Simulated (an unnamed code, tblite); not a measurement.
# The cluster Te2Pt: spin-state energies by level

Is the singlet the ground state of the cluster Te2Pt? Other spin states are computed and compared level by level.

Program: unnamed code, Gaussian basis. Level of theory: as each input shows. These are calculated values, not measurements.

Plan: triplet, relaxed (GFN1-xTB, GFN2-xTB, PBE0-D4/def2-TZVP, PBE-D4/def2-TZVP, r2SCAN-D4/def2-TZVP, ωB97X-V/def2-TZVP, BHLYP-D4/def2-TZVP, ωB97M-V/def2-TZVP, B2PLYP/def2-TZVP, LC-ωPBE/def2-TZVP, MP2/def2-TZVP, RPA/def2-TZVP); quintet, relaxed (GFN1-xTB, GFN2-xTB, PBE0-D4/def2-TZVP, PBE-D4/def2-TZVP, r2SCAN-D4/def2-TZVP, ωB97X-V/def2-TZVP, BHLYP-D4/def2-TZVP, ωB97M-V/def2-TZVP, B2PLYP/def2-TZVP, LC-ωPBE/def2-TZVP, MP2/def2-TZVP, RPA/def2-TZVP); broken-symmetry singlet, at the geometry of the singlet (PBE0-D4/def2-TZVP, PBE-D4/def2-TZVP, r2SCAN-D4/def2-TZVP); the singlet's energies come from earlier runs.

1 further run of the same task is left out (it didn't finish).

**1. The structure**

The singlet was relaxed beforehand with PBE0-D4/def2-TZVP. At that level it is the lowest of the isomers that a small search found.

3 atoms, charge 0, spin multiplicity 1.

Atoms are counted from 1 here; the program's logs count them from 0.

Bond lengths: Pt1–Te2 2.548 Å, Pt1–Te3 2.548 Å, Te2–Te3 2.688 Å. Angles: Te2–Pt1–Te3 63.7°, Pt1–Te2–Te3 58.2°, Pt1–Te3–Te2 58.2°.

Pt, Te take a core potential in the def2 sets. No spin-orbit coupling is included.

**2. Relaxing the triplet**

File in.yaml:

```yaml
crystal:
  periodic: [false, false, false]
  atoms:
    - {symbol: Pt, position_ang: [-0.273256, -1.373897, -0.347865]}
    - {symbol: Te, position_ang: [-0.778526, 0.620336, 1.155812]}
    - {symbol: Te, position_ang: [1.051792, 0.753561, -0.807937]}
basis:
  gaussian: {orbitals: def2-TZVP}
magnetization: {spin_polarized: true, initial_magnetization: 2}
hamiltonian: {xc: pbe0, dispersion: d4}
scf: {lower_state_search: "off"}
output: {orbitals: {seedname: orbitals}}
relax: {f_tol: 0.02, max_steps: 100}
```

Launch:

```console
$ dft run in.yaml --threads 2 --pin off --events-out ev --progress --plain --max-ram 4352MiB
```

The program printed, cut to the lines that bear on the results:

```text
Functional definition: PBE0
  name "PBE0"
  cite "Adamo & Barone, J. Chem. Phys. 110, 6158 (1999) doi:10.1063/1.478522"
  cite "Perdew, Burke & Ernzerhof, Phys. Rev. Lett. 77, 3865 (1996) doi:10.1103/PhysRevLett.77.3865"
  parent pbe
[...]
1455 factors; integrals over basis functions are off by at most 3.2e-4 eV
[...]
mean field -17836.22534864 eV, -655.4691917347 hartree, gradient 4.7e-6 eV, S^2 2.020322; 0 other end points of the search recorded, 0 dependent functions left out
[...]
reference -17836.22537291 eV, -655.4691926265 hartree; 34, 32 occupied and 106, 108 virtual orbitals, 1455 factors
[...]
relax step   4: F+E_penalty+E_count = -17836.40149541 eV  Δ(F+E_penalty+E_count) = -1.580e-3 eV  max|allowed force component| = 6.351e-3 eV/Å  Δτ_max = 0.0096 Å  (35 SCF iters, accepted)
Total energy: -17836.40151949 eV, -655.4756658942 hartree
Atom 0 at    -0.263587    -1.325322    -0.335575 Å, force     0.001257     0.006295     0.001589 eV/Å
Atom 1 at    -0.804311     0.594532     1.172148 Å, force     0.004553    -0.002765    -0.006351 eV/Å
Atom 2 at     1.067907     0.730789    -0.836564 Å, force    -0.005809    -0.003529     0.004762 eV/Å
Dipole moment:    -0.027725    -0.139401    -0.035297 e Å
Checks for a lower state left out: stability, starts, cluster_reference, orbital_swaps, neighbouring_geometries, increment
```

It took 23 s on 2 threads of Arm Neoverse V2, shared host.

Along the way:

| step | energy from step 1 (eV) | largest force component (eV/Å) |
| --- | --- | --- |
| 1 | 0.0000 | 0.6899 |
| 2 | -0.0080 | 0.4538 |
| 3 | -0.0317 | 0.1440 |
| 4 | -0.0333 | 0.0064 |

Distances of close pairs at the start and the end, largest changes first:

| bond | before (Å) | after (Å) | change (Å) |
| --- | --- | --- | --- |
| Te2–Te3 | 2.688 | 2.749 | +0.062 |
| Pt1–Te3 | 2.548 | 2.500 | -0.048 |
| Pt1–Te2 | 2.548 | 2.500 | -0.048 |

**3. Triplet, first pass, PBE0-D4/def2-SVP**

start.molden holds the orbitals of an earlier run on this state, given as this run's starting guess.

File in.yaml:

```yaml
crystal:
  periodic: [false, false, false]
  atoms:
    - {symbol: Pt, position_ang: [-0.263587, -1.325322, -0.335575]}
    - {symbol: Te, position_ang: [-0.804311, 0.594532, 1.172148]}
    - {symbol: Te, position_ang: [1.067907, 0.730789, -0.836564]}
basis:
  gaussian: {orbitals: def2-SVP, initial_orbitals: start.molden}
magnetization: {spin_polarized: true, initial_magnetization: 2}
hamiltonian: {xc: pbe0, dispersion: d4}
output: {orbitals: {seedname: orbitals}}
```

The command is unchanged.

The program printed, cut to the lines that bear on the results:

```text
Functional definition: PBE0
  name "PBE0"
  cite "Adamo & Barone, J. Chem. Phys. 110, 6158 (1999) doi:10.1063/1.478522"
  cite "Perdew, Burke & Ernzerhof, Phys. Rev. Lett. 77, 3865 (1996) doi:10.1103/PhysRevLett.77.3865"
  parent pbe
[...]
992 factors; integrals over basis functions are off by at most 2.2e-4 eV
[...]
mean field -17835.26812348 eV, -655.4340143589 hartree, gradient 1.8e-5 eV, S^2 2.016438; 2 other end points of the search recorded, 0 dependent functions left out
reference -17835.26814755 eV, -655.4340152435 hartree; 34, 32 occupied and 50, 52 virtual orbitals, 992 factors
Total energy: -17835.41097697 eV, -655.4392641280 hartree
```

Run time: 4.9 s. Hardware: 2 threads of Arm Neoverse V2, shared host.

From the report: HOMO -5.69 eV, LUMO -3.67 eV (over both spins); ⟨S²⟩ 2.016 (pure: 2.00).

**4. Triplet, GFN1-xTB**

Tight binding, by tblite at 300 K electronic temperature and without a spin-polarisation term:

```python
tblite.interface.Calculator('GFN1-xTB', numbers, positions, charge=0, uhf=2).singlepoint()
```

Energy -324.6319 eV.

**5. Triplet, GFN2-xTB**

Tight binding, by tblite at 300 K electronic temperature and without a spin-polarisation term:

```python
tblite.interface.Calculator('GFN2-xTB', numbers, positions, charge=0, uhf=2).singlepoint()
```

Energy -291.9459 eV.

**6. Triplet, PBE0-D4/def2-TZVP**

Edit in.yaml of step 3 so:

```diff
@@ -7,5 +7,6 @@
 basis:
-  gaussian: {orbitals: def2-SVP, initial_orbitals: start.molden}
+  gaussian: {orbitals: def2-TZVP, initial_orbitals: start.molden}
 magnetization: {spin_polarized: true, initial_magnetization: 2}
 hamiltonian: {xc: pbe0, dispersion: d4}
+scf: {omitted_lower_state_checks: [starts]}
 output: {orbitals: {seedname: orbitals}}
```

Launched as before.

The program printed, cut to the lines that bear on the results:

```text
Functional definition: PBE0
  name "PBE0"
  cite "Adamo & Barone, J. Chem. Phys. 110, 6158 (1999) doi:10.1063/1.478522"
  cite "Perdew, Burke & Ernzerhof, Phys. Rev. Lett. 77, 3865 (1996) doi:10.1103/PhysRevLett.77.3865"
  parent pbe
[...]
1290 factors; their error is unknown
[...]
mean field -17836.25805527 eV, -655.4703936813 hartree, gradient 1.8e-5 eV, S^2 2.019851; 0 other end points of the search recorded, 0 dependent functions left out
reference -17836.25807935 eV, -655.4703945662 hartree; 34, 32 occupied and 106, 108 virtual orbitals, 1290 factors
Total energy: -17836.40090878 eV, -655.4756434508 hartree
Checks for a lower state left out: starts
```

It took 6 s on 2 threads of Arm Neoverse V2, shared host.

Report: HOMO -5.69 eV, LUMO -3.64 eV (over both spins); ⟨S²⟩ 2.020 (pure: 2.00).

**7. Triplet, PBE-D4/def2-TZVP**

Edit in.yaml of step 6 so:

```diff
@@ -9,3 +9,3 @@
 magnetization: {spin_polarized: true, initial_magnetization: 2}
-hamiltonian: {xc: pbe0, dispersion: d4}
+hamiltonian: {xc: pbe, dispersion: d4}
 scf: {omitted_lower_state_checks: [starts]}
```

The command is unchanged.

The program printed, cut to the lines that bear on the results:

```text
Functional definition: PBE
  name "PBE"
  cite "Perdew, Burke & Ernzerhof, Phys. Rev. Lett. 77, 3865 (1996) doi:10.1103/PhysRevLett.77.3865"
  parent pbe
[...]
1168 factors; their error is unknown
[...]
mean field -17837.09784603 eV, -655.5012554224 hartree, gradient 1.3e-5 eV, S^2 2.006731; 0 other end points of the search recorded, 0 dependent functions left out
reference -17837.09787791 eV, -655.5012565942 hartree; 34, 32 occupied and 106, 108 virtual orbitals, 1168 factors
Total energy: -17837.26657025 eV, -655.5074559231 hartree
Checks for a lower state left out: starts
```

Wall time 3.5 s (2 threads of Arm Neoverse V2, shared host).

From the report: HOMO -4.82 eV, LUMO -4.25 eV (over both spins); ⟨S²⟩ 2.007 (pure: 2.00).

**8. Triplet, r2SCAN-D4/def2-TZVP**

Edit in.yaml of step 7 so:

```diff
@@ -9,3 +9,3 @@
 magnetization: {spin_polarized: true, initial_magnetization: 2}
-hamiltonian: {xc: pbe, dispersion: d4}
+hamiltonian: {xc: r2scan, dispersion: d4}
 scf: {omitted_lower_state_checks: [starts]}
```

Launched as before.

The program printed, cut to the lines that bear on the results:

```text
Functional definition: r2SCAN
  name "r2SCAN"
  cite "Furness, Kaplan, Ning, Perdew & Sun, J. Phys. Chem. Lett. 11, 8208 (2020) doi:10.1021/acs.jpclett.0c02405"
  cite "Furness, Kaplan, Ning, Perdew & Sun, J. Phys. Chem. Lett. 11, 9248 (2020) doi:10.1021/acs.jpclett.0c03077"
  parent r2scan
[...]
1168 factors; their error is unknown
[...]
mean field -17843.13450793 eV, -655.7230986553 hartree, gradient 5.2e-5 eV, S^2 2.019601; 0 other end points of the search recorded, 0 dependent functions left out
reference -17843.13452273 eV, -655.7230991992 hartree; 34, 32 occupied and 106, 108 virtual orbitals, 1168 factors
Total energy: -17843.16242162 eV, -655.7241244646 hartree
Checks for a lower state left out: starts
```

It took 8 s on 2 threads of Arm Neoverse V2, shared host.

HOMO -5.05 eV, LUMO -4.20 eV (over both spins); ⟨S²⟩ 2.020 (pure: 2.00).

**9. Triplet, ωB97X-V/def2-TZVP**

Edit in.yaml of step 8 so:

```diff
@@ -9,3 +9,3 @@
 magnetization: {spin_polarized: true, initial_magnetization: 2}
-hamiltonian: {xc: r2scan, dispersion: d4}
+hamiltonian: {xc: {name: wB97X-V}}
 scf: {omitted_lower_state_checks: [starts]}
```

Same command.

The program printed, cut to the lines that bear on the results:

```text
Functional definition: wB97X-V
  name "wB97X-V"
  cite "Mardirossian & Head-Gordon, Phys. Chem. Chem. Phys. 16, 9904 (2014) doi:10.1039/C3CP54374A"
  cite "Becke, J. Chem. Phys. 107, 8554 (1997) doi:10.1063/1.475007"
  cite "Vydrov & Van Voorhis, J. Chem. Phys. 133, 244103 (2010) doi:10.1063/1.3521275"
[...]
      + integral(e_c_pw_opposite_spin*poly(b97_u_opposite, cos0, cos1)) + vv10(b, c)
[...]
1218 factors; their error is unknown
241 factors; integrals over basis functions are off by at most 5.8e-5 eV
[...]
mean field -17833.35123437 eV, -655.3635699836 hartree, gradient 7.5e-6 eV, S^2 2.033687; 0 other end points of the search recorded, 0 dependent functions left out
reference -17833.35123317 eV, -655.3635699395 hartree; 34, 32 occupied and 106, 108 virtual orbitals, 1218 factors
Total energy: -17833.35123317 eV, -655.3635699395 hartree
Checks for a lower state left out: starts
```

Wall time 44 s (2 threads of Arm Neoverse V2, shared host); peak memory 0.93 GiB.

HOMO -7.55 eV, LUMO -1.95 eV (over both spins); ⟨S²⟩ 2.034 (pure: 2.00).

**10. Triplet, BHLYP-D4/def2-TZVP**

Edit in.yaml of step 9 so:

```diff
@@ -9,3 +9,3 @@
 magnetization: {spin_polarized: true, initial_magnetization: 2}
-hamiltonian: {xc: {name: wB97X-V}}
+hamiltonian: {xc: {name: BHLYP}, dispersion: d4}
 scf: {omitted_lower_state_checks: [starts]}
```

Same command.

The program printed, cut to the lines that bear on the results:

```text
Functional definition: BHLYP
  name "BHLYP"
  cite "Becke, J. Chem. Phys. 98, 1372 (1993) doi:10.1063/1.464304"
  cite "Becke, Phys. Rev. A 38, 3098 (1988) doi:10.1103/PhysRevA.38.3098"
  cite "Lee, Yang & Parr, Phys. Rev. B 37, 785 (1988) doi:10.1103/PhysRevB.37.785"
[...]
1336 factors; integrals over basis functions are off by at most 5.8e-4 eV
[...]
mean field -17828.29546236 eV, -655.1777737891 hartree, gradient 2.0e-5 eV, S^2 2.038754; 0 other end points of the search recorded, 0 dependent functions left out
reference -17828.29559579 eV, -655.1777786924 hartree; 34, 32 occupied and 106, 108 virtual orbitals, 1336 factors
Total energy: -17828.65039142 eV, -655.1908171914 hartree
Checks for a lower state left out: starts
```

It took 7.5 s on 2 threads of Arm Neoverse V2, shared host.

Report: HOMO -6.39 eV, LUMO -2.93 eV (over both spins); ⟨S²⟩ 2.039 (pure: 2.00).

**11. Triplet, ωB97M-V/def2-TZVP**

Edit in.yaml of step 10 so:

```diff
@@ -9,3 +9,3 @@
 magnetization: {spin_polarized: true, initial_magnetization: 2}
-hamiltonian: {xc: {name: BHLYP}, dispersion: d4}
+hamiltonian: {xc: {name: wB97M-V}}
 scf: {omitted_lower_state_checks: [starts]}
```

The command is unchanged.

The program printed, cut to the lines that bear on the results:

```text
Functional definition: wB97M-V
  name "wB97M-V"
  cite "Mardirossian & Head-Gordon, J. Chem. Phys. 144, 214110 (2016) doi:10.1063/1.4952647"
  cite "Becke, J. Chem. Phys. 107, 8554 (1997) doi:10.1063/1.475007"
  cite "Vydrov & Van Voorhis, J. Chem. Phys. 133, 244103 (2010) doi:10.1063/1.3521275"
  # Of w^i u^j: cxij and so on, Table III.
[...]
  gx(w, u) = 1 - cx + cx01*u + cx10*w
[...]
1218 factors; their error is unknown
241 factors; integrals over basis functions are off by at most 5.8e-5 eV
[...]
mean field -17831.50828212 eV, -655.2958427373 hartree, gradient 6.7e-6 eV, S^2 2.028585; 0 other end points of the search recorded, 0 dependent functions left out
reference -17831.50831942 eV, -655.2958441081 hartree; 34, 32 occupied and 106, 108 virtual orbitals, 1218 factors
Total energy: -17831.50831942 eV, -655.2958441081 hartree
Checks for a lower state left out: starts
```

Run time: 54 s. Hardware: 2 threads of Arm Neoverse V2, shared host; peak memory 0.99 GiB.

From the report: HOMO -7.49 eV, LUMO -1.97 eV (over both spins); ⟨S²⟩ 2.029 (pure: 2.00).

**12. Triplet, B2PLYP/def2-TZVP**

Edit in.yaml of step 11 so:

```diff
@@ -9,4 +9,3 @@
 magnetization: {spin_polarized: true, initial_magnetization: 2}
-hamiltonian: {xc: {name: wB97M-V}}
+hamiltonian: {xc: {name: B2PLYP}}
 scf: {omitted_lower_state_checks: [starts]}
-output: {orbitals: {seedname: orbitals}}
```

Same command.

The program printed, cut to the lines that bear on the results:

```text
Functional definition: B2PLYP
  name "B2PLYP"
  cite "Grimme, J. Chem. Phys. 124, 034108 (2006) doi:10.1063/1.2148954"
  cite "Becke, Phys. Rev. A 38, 3098 (1988) doi:10.1103/PhysRevA.38.3098"
  cite "Lee, Yang & Parr, Phys. Rev. B 37, 785 (1988) doi:10.1103/PhysRevB.37.785"
[...]
1336 factors; integrals over basis functions are off by at most 5.8e-4 eV
[...]
mean field -17809.16997358 eV, -654.4749250402 hartree, gradient 2.5e-6 eV, S^2 2.045888; 0 other end points of the search recorded, 0 dependent functions left out
8 core orbitals not correlated: weight in the atoms' cores, before any rotation towards them, 1.000 or more for the frozen orbitals, at most 0.000 for the correlated occupied ones
reference -17809.17009823 eV, -654.4749296209 hartree; 26, 24 occupied and 106, 108 virtual orbitals, 1336 factors
second order -44.25973849 eV of doubles, -0.00000000 eV of singles
Total energy: -17821.12022762 eV, -654.9140887760 hartree
Checks for a lower state left out: starts
```

Run time: 9.5 s. Hardware: 2 threads of Arm Neoverse V2, shared host.

From the report: ⟨S²⟩ 2.046 (pure: 2.00).

**13. Triplet, LC-ωPBE/def2-TZVP**

Edit in.yaml of step 12 so:

```diff
@@ -9,3 +9,4 @@
 magnetization: {spin_polarized: true, initial_magnetization: 2}
-hamiltonian: {xc: {name: B2PLYP}}
+hamiltonian: {xc: {name: LC-wPBE}}
 scf: {omitted_lower_state_checks: [starts]}
+output: {orbitals: {seedname: orbitals}}
```

The command is unchanged.

The program printed, cut to the lines that bear on the results:

```text
Functional definition: LC-wPBE
  name "LC-wPBE"
  cite "Vydrov & Scuseria, J. Chem. Phys. 125, 234109 (2006) doi:10.1063/1.2409292"
  cite "Heyd & Scuseria, J. Chem. Phys. 120, 7274 (2004) doi:10.1063/1.1668634"
  cite "Ernzerhof & Perdew, J. Chem. Phys. 109, 3313 (1998) doi:10.1063/1.476928"
  cite "Perdew, Burke & Ernzerhof, Phys. Rev. Lett. 77, 3865 (1996) doi:10.1103/PhysRevLett.77.3865"
  parent pbe
[...]
1168 factors; their error is unknown
302 factors; integrals over basis functions are off by at most 1.0e-4 eV
[...]
mean field -17837.30273022 eV, -655.5087847774 hartree, gradient 9.1e-6 eV, S^2 2.052084; 0 other end points of the search recorded, 0 dependent functions left out
reference -17837.30273022 eV, -655.5087847776 hartree; 34, 32 occupied and 106, 108 virtual orbitals, 1168 factors
Total energy: -17837.30273022 eV, -655.5087847776 hartree
Checks for a lower state left out: starts
```

Wall time 12 s (2 threads of Arm Neoverse V2, shared host).

HOMO -7.89 eV, LUMO -1.81 eV (over both spins); ⟨S²⟩ 2.052 (pure: 2.00).

[end of part 1 of 3]
